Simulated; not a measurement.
# The chlorine atom (doublet): from Hartree-Fock to the top rungs, aug-cc-pVDZ

Aim: climb from Hartree-Fock through coupled cluster and multireference methods for the chlorine atom (doublet) at one geometry and basis, and see what each rung misses.

Program: an electronic-structure code, Gaussian basis. Level of theory: aug-cc-pVDZ, core rule «outside noble gas», up to 5 orbitals frozen. These are calculated values, not measurements.

The runs, in order: UHF; CCSD(T) on ROHF; CCSD(T) on UHF; BCCD(T) on ROHF; CISD; CCSDT(Q) on ROHF; CCSDT(Q) on UHF; CISDTQ; CASSCF and MRCISD+Q, 7 electrons in 4 orbitals; CASSCF and MRCISD+Q(relaxed), 7 electrons in 4 orbitals; CASSCF and NEVPT4(SD), 7 electrons in 4 orbitals; CASSCF and NEVPT2, 7 electrons in 4 orbitals.

### Step 1. The atom

A free atom, in its lowest state of this spin that the program finds.

1 atom, charge 0, spin multiplicity 2.

In the tables R marks a restricted open-shell determinant and U an unrestricted one; 'valence' is the active space of 7 electrons in 4 orbitals; energies count from the table's Hartree-Fock row.

### Step 2. UHF

in.yaml

```yaml
crystal:
  periodic: [false, false, false]
  atoms:
    - {symbol: Cl, position_ang: [0.000000, 0.000000, 0.000000]}
basis:
  gaussian: {orbitals: aug-cc-pVDZ}
magnetization: {spin_polarized: true, initial_magnetization: 1}
hamiltonian: {xc: hf}
output: {orbitals: {seedname: orbitals}}
```

On the command line:

```bash
dft run in.yaml --threads 1 --pin off --events-out ev --progress --plain --max-ram 2393MiB
```

Output:

```text
Functional definition: HF
  name "HF"
  cite "Fock, Z. Phys. 61, 126 (1930) doi:10.1007/BF01340294"
  parent pbe
  exchange = exact_x
  correlation = 0
153 factors; integrals over basis functions are off by at most 6.1e-5 eV
mean field evaluation 1: about -12502.7359 eV, gradient 4.5e0 eV
mean field evaluation 2: about -12502.7359 eV, gradient 4.5e0 eV
mean field evaluation 4: about -12502.8901 eV, gradient 3.5e-1 eV
mean field evaluation 8: about -12502.8913 eV, gradient 3.0e-4 eV
mean field evaluation 16: about -12502.8913 eV, gradient 1.7e-2 eV
mean field -12502.89132138 eV, -459.4727812965 hartree, gradient 1.9e-5 eV, S^2 0.757175; 0 other end points of the search recorded, 0 dependent functions left out
reference -12502.89132138 eV, -459.4727812965 hartree; 9, 8 occupied and 18, 19 virtual orbitals, 153 factors
Total energy: -12502.89132138 eV, -459.4727812965 hartree
```

Wall time 0.09 s (1 thread of Arm Neoverse V1, shared host).

From the report: ⟨S²⟩ of the determinant 0.757 (pure doublet: 0.75).

### Step 3. CCSD(T) on ROHF

in.yaml

```yaml
crystal:
  periodic: [false, false, false]
  atoms:
    - {symbol: Cl, position_ang: [0.000000, 0.000000, 0.000000]}
basis:
  gaussian: {orbitals: aug-cc-pVDZ}
magnetization: {spin_polarized: false, initial_magnetization: 1}
correlation: {method: ccsd_t, electrons: outside_noble_gas}
```

Same command.

Output (excerpt; [...] marks lines left out):

```text
Functional definition: HF
  name "HF"
  cite "Fock, Z. Phys. 61, 126 (1930) doi:10.1007/BF01340294"
  parent pbe
[...]
153 factors; integrals over basis functions are off by at most 6.1e-5 eV
[...]
mean field -12502.77420985 eV, -459.4684775273 hartree, gradient 2.5e-6 eV, S^2 0.750000; 4 other end points of the search recorded, 0 dependent functions left out
[...]
5 core orbitals not correlated: weight in the atoms' cores, before any rotation towards them, 1.000 or more for the frozen orbitals, at most 0.000 for the correlated occupied ones
reference -12502.77420985 eV, -459.4684775273 hartree; 4, 3 occupied and 18, 19 virtual orbitals, 153 factors
second order -3.30636291 eV of doubles, -0.07982006 eV of singles
cycle   1  -3.75889198 eV  change   -3.7e-1 eV  update   3.3e-2
[...]
cycle   8  -3.84580872 eV  change    1.6e-6 eV  update   3.4e-6
perturbative correction -0.06503721 eV, -0.0023900735 hartree
Total energy: -12506.68505579 eV, -459.6121984646 hartree
```

Wall time 0.36 s (1 thread of Arm Neoverse V1, shared host).

From the report: correlation -3.9108 eV; T1 0.013; largest double amplitude 0.04.

### Step 4. CCSD(T) on UHF

in.yaml

```yaml
crystal:
  periodic: [false, false, false]
  atoms:
    - {symbol: Cl, position_ang: [0.000000, 0.000000, 0.000000]}
basis:
  gaussian: {orbitals: aug-cc-pVDZ}
magnetization: {spin_polarized: true, initial_magnetization: 1}
correlation: {method: ccsd_t, electrons: outside_noble_gas}
```

Same command.

Output (excerpt; [...] marks lines left out):

```text
Functional definition: HF
  name "HF"
  cite "Fock, Z. Phys. 61, 126 (1930) doi:10.1007/BF01340294"
  parent pbe
[...]
153 factors; integrals over basis functions are off by at most 6.1e-5 eV
[...]
mean field -12502.89132138 eV, -459.4727812965 hartree, gradient 2.2e-6 eV, S^2 0.757175; 4 other end points of the search recorded, 0 dependent functions left out
5 core orbitals not correlated: weight in the atoms' cores, before any rotation towards them, 1.000 or more for the frozen orbitals, at most 0.000 for the correlated occupied ones
reference -12502.89132138 eV, -459.4727812965 hartree; 4, 3 occupied and 18, 19 virtual orbitals, 153 factors
second order -3.24815516 eV of doubles, -0.00000000 eV of singles
cycle   1  -3.63188082 eV  change   -3.8e-1 eV  update   3.5e-2
[...]
cycle   8  -3.73200903 eV  change    1.7e-6 eV  update   4.0e-6
perturbative correction -0.06232747 eV, -0.0022904922 hartree
Total energy: -12506.68565787 eV, -459.6122205908 hartree
```

Wall time 0.36 s (1 thread of Arm Neoverse V1, shared host).

From the report: ⟨S²⟩ of the determinant 0.757 (pure doublet: 0.75); correlation -3.7943 eV; T1 0.007; largest double amplitude 0.04.

### Step 5. BCCD(T) on ROHF

in.yaml

```yaml
crystal:
  periodic: [false, false, false]
  atoms:
    - {symbol: Cl, position_ang: [0.000000, 0.000000, 0.000000]}
basis:
  gaussian: {orbitals: aug-cc-pVDZ}
magnetization: {spin_polarized: false, initial_magnetization: 1}
correlation: {method: bccd_t, electrons: outside_noble_gas}
```

Same command.

Output (excerpt; [...] marks lines left out):

```text
Functional definition: HF
  name "HF"
  cite "Fock, Z. Phys. 61, 126 (1930) doi:10.1007/BF01340294"
  parent pbe
[...]
153 factors; integrals over basis functions are off by at most 6.1e-5 eV
[...]
mean field -12502.77420985 eV, -459.4684775273 hartree, gradient 2.5e-6 eV, S^2 0.750000; 4 other end points of the search recorded, 0 dependent functions left out
[...]
5 core orbitals not correlated: weight in the atoms' cores, before any rotation towards them, 1.000 or more for the frozen orbitals, at most 0.000 for the correlated occupied ones
reference -12502.77420985 eV, -459.4684775273 hartree; 4, 3 occupied and 18, 19 virtual orbitals, 153 factors
second order -3.30636291 eV of doubles, -0.07982006 eV of singles
cycle   1  -3.76277577 eV  change   -3.8e-1 eV  update   3.3e-2
[...]
cycle   8  -3.84708117 eV  change    2.4e-6 eV  update   3.3e-6
perturbative correction -0.06382704 eV, -0.0023456006 hartree
Total energy: -12506.68511806 eV, -459.6122007532 hartree
```

Wall time 0.48 s (1 thread of Arm Neoverse V1, shared host).

From the report: correlation -3.9109 eV; largest double amplitude 0.04.

### Step 6. CISD

in.yaml, as its differences from that of step 5:

```diff
@@ -7,2 +7,2 @@
 magnetization: {spin_polarized: false, initial_magnetization: 1}
-correlation: {method: bccd_t, electrons: outside_noble_gas}
+correlation: {active_space: {ras: {orbitals: [3, 1, 18], electrons: 7, max_holes: 2, max_particles: 2}, fixed_orbitals: true}}
```

The command is unchanged.

Output:

```text
Functional definition: HF
  name "HF"
  cite "Fock, Z. Phys. 61, 126 (1930) doi:10.1007/BF01340294"
  parent pbe
  exchange = exact_x
  correlation = 0
153 factors; integrals over basis functions are off by at most 6.1e-5 eV
mean field evaluation 1: about -12502.7235 eV, gradient 3.0e0 eV
mean field evaluation 2: about -12502.7235 eV, gradient 3.0e0 eV
mean field evaluation 4: about -12502.7741 eV, gradient 1.4e-1 eV
mean field evaluation 8: about -12502.7742 eV, gradient 2.5e-6 eV
mean field evaluation 16: about -12502.7742 eV, gradient 2.1e-6 eV
mean field -12502.77420985 eV, -459.4684775273 hartree, gradient 2.5e-6 eV, S^2 0.750000; 3 other end points of the search recorded, 0 dependent functions left out
reference -12502.77420985 eV, -459.4684775273 hartree; 9, 8 occupied and 18, 19 virtual orbitals, 153 factors
state -12506.49235332 eV, -459.6051167795 hartree
Total energy: -12506.49235332 eV, -459.6051167795 hartree
```

It took 0.84 s on 1 thread of Arm Neoverse V1, shared host.

From the report: 1,074 determinants.

### Step 7. CCSDT(Q) on ROHF

in.yaml

```yaml
crystal:
  periodic: [false, false, false]
  atoms:
    - {symbol: Cl, position_ang: [0.000000, 0.000000, 0.000000]}
basis:
  gaussian: {orbitals: aug-cc-pVDZ}
magnetization: {spin_polarized: false, initial_magnetization: 1}
correlation: {method: ccsdt_q, electrons: outside_noble_gas}
```

The command is unchanged.

Output (excerpt; [...] marks lines left out):

```text
Functional definition: HF
  name "HF"
  cite "Fock, Z. Phys. 61, 126 (1930) doi:10.1007/BF01340294"
  parent pbe
[...]
215 factors; integrals over basis functions are off by at most 3.9e-8 eV
[...]
mean field -12502.77420982 eV, -459.4684775261 hartree, gradient 2.4e-6 eV, S^2 0.750000; 4 other end points of the search recorded, 0 dependent functions left out
[...]
5 core orbitals not correlated: weight in the atoms' cores, before any rotation towards them, 1.000 or more for the frozen orbitals, at most 0.000 for the correlated occupied ones
reference -12502.77420982 eV, -459.4684775261 hartree; 4, 3 occupied and 18, 19 virtual orbitals, 215 factors
second order -3.30639300 eV of doubles, -0.07982007 eV of singles
cycle   1  -3.75892030 eV  change   -3.7e-1 eV  update   3.9e-2
[...]
cycle  11  -3.92067445 eV  change   -3.6e-7 eV  update   6.3e-7
perturbative correction -0.00507501 eV, -0.0001865032 hartree
Total energy: -12506.69995928 eV, -459.6127461579 hartree
```

Run time: 3.1 s. Hardware: 1 thread of Arm Neoverse V1, shared host.

From the report: correlation -3.9257 eV; T1 0.013; largest double amplitude 0.04.

### Step 8. CCSDT(Q) on UHF

in.yaml

```yaml
crystal:
  periodic: [false, false, false]
  atoms:
    - {symbol: Cl, position_ang: [0.000000, 0.000000, 0.000000]}
basis:
  gaussian: {orbitals: aug-cc-pVDZ}
magnetization: {spin_polarized: true, initial_magnetization: 1}
correlation: {method: ccsdt_q, electrons: outside_noble_gas}
```

Launched as before.

Output (excerpt; [...] marks lines left out):

```text
Functional definition: HF
  name "HF"
  cite "Fock, Z. Phys. 61, 126 (1930) doi:10.1007/BF01340294"
  parent pbe
[...]
215 factors; integrals over basis functions are off by at most 3.9e-8 eV
[...]
mean field -12502.89132138 eV, -459.4727812966 hartree, gradient 2.1e-6 eV, S^2 0.757175; 4 other end points of the search recorded, 0 dependent functions left out
5 core orbitals not correlated: weight in the atoms' cores, before any rotation towards them, 1.000 or more for the frozen orbitals, at most 0.000 for the correlated occupied ones
reference -12502.89132138 eV, -459.4727812966 hartree; 4, 3 occupied and 18, 19 virtual orbitals, 215 factors
second order -3.24818516 eV of doubles, -0.00000000 eV of singles
cycle   1  -3.63190907 eV  change   -3.8e-1 eV  update   4.0e-2
[...]
cycle  12  -3.80396516 eV  change   -4.9e-7 eV  update   2.7e-7
perturbative correction -0.00494283 eV, -0.0001816456 hartree
Total energy: -12506.70022937 eV, -459.6127560834 hartree
```

Wall time 2.8 s (1 thread of Arm Neoverse V1, shared host).

From the report: ⟨S²⟩ of the determinant 0.757 (pure doublet: 0.75); correlation -3.8089 eV; T1 0.007; largest double amplitude 0.04.

(Continued in part 2 of 2.)
